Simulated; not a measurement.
## SiOs, first-principles data

SiOs:
```
SiOs
1.0
    4.75781     0.00000     0.00000
    0.00000     4.75781     0.00000
    0.00000     0.00000     4.75781
Si Os
4 4
Direct
  0.16446   0.33554   0.66446
  0.33554   0.66446   0.16446
  0.66446   0.16446   0.33554
  0.83554   0.83554   0.83554
  0.87641   0.62359   0.37641
  0.62359   0.37641   0.87641
  0.37641   0.87641   0.62359
  0.12359   0.12359   0.12359
```

Space group P2_13 (No. 198); conventional cell a = 4.758 Å, b = 4.758 Å, c = 4.758 Å, α = 90.00°, β = 90.00°, γ = 90.00°.

Method: r²SCAN (plane waves, PAW). Geometry: relaxed at this level of theory. Other levels are named where they apply.

### Cell and energy

```
Quantity                                                            Result
-----------------------------------------------------  -------------------
Volume per atom                                                   13.46 Å³
Density                                                        13.46 g/cm³
Formation energy from the elements (no fitted shifts)  -36 kJ/mol of atoms
```

### Electronic structure

```
Property                                                                                                                                         Value
---------------------------------------------------------  -------------------------------------------------------------------------------------------
Band gap                                                                                                                            0.61 eV (indirect)
Valence-band maximum                                                                                           on the Γ–X line, 57 % of the way from Γ
Conduction-band minimum                                    off the standard path, at k = (0.000, -0.052, 0.396) in fractions of the reciprocal vectors
Smallest direct gap on the standard path                                                                                                       0.67 eV
Electron effective mass                                                                                           0.80, 4.1, 7.8 mₑ (principal values)
Hole effective mass                                                                                               0.65, 1.2, 1.5 mₑ (principal values)
HSE06 gap on the r²SCAN cell                                                                                                                   1.14 eV
Gap with spin–orbit coupling                                                                                                                   0.29 eV
Z2 indices of the occupied bands with spin–orbit coupling                                                                                      0;(000)
```

### Mechanics

```
Property                                                                                     Result
-----------------------------------------------------------  --------------------------------------
Bulk modulus (Birch–Murnaghan fit)                                                          225 GPa
Pressure derivative B′                                                                          5.2
Elastic constants (relaxed ions, GPa)                               C11 = 267, C12 = 202, C44 = 166
Mechanical stability                                         stable (all eigenvalues of C positive)
Hill bulk and shear moduli                                                         224 and 87.5 GPa
Young's modulus                                                                             232 GPa
Poisson's ratio                                                                                0.33
Debye temperature from the elastic constants                                                  358 K
Piezoelectric stress constants (proper, relaxed ions, C/m²)                  e14 = e25 = e36 = 1.30
```

### Dielectric response

```
Quantity                                                                 Value
--------------------------------------------------------  --------------------
Electronic dielectric constant ε∞ (DFPT)                                  21.1
Static dielectric constant ε0 (ions relaxed, cell fixed)                  33.1
Born charges (a third of the trace)                       Si +4.24, Os -4.24 e
```

### Phonons

```
Item                                                                      Result
--------------------------------------------------  ----------------------------
Highest zone-centre frequency (without LO–TO term)                      478 cm⁻¹
Zone-centre stability                                     no imaginary mode at Γ
Dynamical stability on the path                     stable (no imaginary branch)
Zero-point energy                                                  48.2 meV/atom
Vibrational entropy at 300 K                             25.2 J/(K·mol of atoms)
```

Measured values beside these (the calculation is for a static lattice, so differences also hold thermal and zero-point effects unless the basis says static lattice):

| quantity | measured | r²SCAN | basis and source |
|---|---|---|---|
| ΔH_f (eV/atom) | -0.41 | -0.38 | room temperature; 298 K; as given in Amanda Wang, Ryan Kingsbury, Matthew McDermott et al., Scientific Reports (2021), doi:10.1038/s41598-021-94550-5 |

The workflow started from a Materials Project entry (that database holds measured and hypothetical structures alike); the Crystallography Open Database files this formula in space group No. 198, but the cells were not matched. Its standing as an ambient phase is unchecked. The cell was relaxed with r²SCAN under the symmetry of its start. The run is not spin-polarised. Signs of piezoelectric constants follow the polarity of the cell as given. The references are the lowest solids computed at this level, not always the standard phases. Spin–orbit coupling is left out wherever it is not named.

Potentials: the later of the program's two PAW sets.
